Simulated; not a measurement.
## Data sheet: AlNi (DFT)

AlNi:
```yaml
crystal:
  lattice:
    - [2.86353, 0.00000, 0.00000]
    - [0.00000, 2.86353, 0.00000]
    - [0.00000, 0.00000, 2.86353]
  atoms:
    - { symbol: Ni, position: [0.00000, 0.00000, 0.00000] }
    - { symbol: Al, position: [0.50000, 0.50000, 0.50000] }
```

Space group Pm-3m (No. 221), CsCl type; conventional cell a = 2.864 Å, b = 2.864 Å, c = 2.864 Å, α = 90.00°, β = 90.00°, γ = 90.00°.

Method: r²SCAN (plane waves, PAW). Geometry: relaxed at this level of theory. Other levels are named where they apply.

**Cell and energy**

```
Property                                                             Value
-----------------------------------------------------  -------------------
Volume per atom                                                   11.74 Å³
Density                                                         6.06 g/cm³
Formation energy from the elements (no fitted shifts)  -65 kJ/mol of atoms
```

**Electronic structure**

```
Quantity                                                                    Result
------------------------------------  --------------------------------------------
Electronic character                                             metallic (no gap)
Density of states at the Fermi level  0.40 states/eV per atom (mean over ±0.08 eV)
```

**Magnetism**

```
Item                                              Result
--------------  ----------------------------------------
Magnetic order  non-magnetic (starting moments vanished)
```

**Mechanics**

```
Quantity                                                                      Result
--------------------------------------------  --------------------------------------
Bulk modulus (Birch–Murnaghan fit)                                           177 GPa
Pressure derivative B′                                                           4.3
Elastic constants (relaxed ions, GPa)                C11 = 232, C12 = 149, C44 = 134
Mechanical stability                          stable (all eigenvalues of C positive)
Hill bulk and shear moduli                                          177 and 83.8 GPa
Young's modulus                                                              217 GPa
Poisson's ratio                                                                 0.30
Debye temperature from the elastic constants                                   544 K
```

**Charges**

```
Quantity                      Value
-------------  --------------------
Bader charges  Ni -1.87, Al +1.87 e
```

Measured values beside these (the calculation is for a static lattice, so differences also hold thermal and zero-point effects unless the basis says static lattice):

| quantity | measured | r²SCAN | basis and source |
|---|---|---|---|
| a (Å) | 2.882 | 2.864 | static lattice; 0 K; as given in H. Levämäki, M. P. J. Punkkinen, K. Kokko et al., Physical Review B (2014), arXiv:1402.3671 |
| B₀ (GPa) | 156 | 177 | room temperature; as given in arXiv:1910.09660 |
| ΔH_f (eV/atom) | -0.64 | -0.68 | room temperature; 298 K; as given in Amanda Wang, Ryan Kingsbury, Matthew McDermott et al., Scientific Reports (2021), doi:10.1038/s41598-021-94550-5 |

The cell was relaxed with r²SCAN under the symmetry of its start. The workflow began spin-polarised and lost its moments. As this level gives no gap, shear constants depend on the k-mesh and smearing (Fermi–Dirac, 0.1 eV here). The references are the lowest solids computed at this level, not always the standard phases.

Potentials: the earlier of the program's two PAW sets. The files were generated under PBE; for other functionals the program regenerates the frozen cores, and for LDA and PBEsol the local potential too.
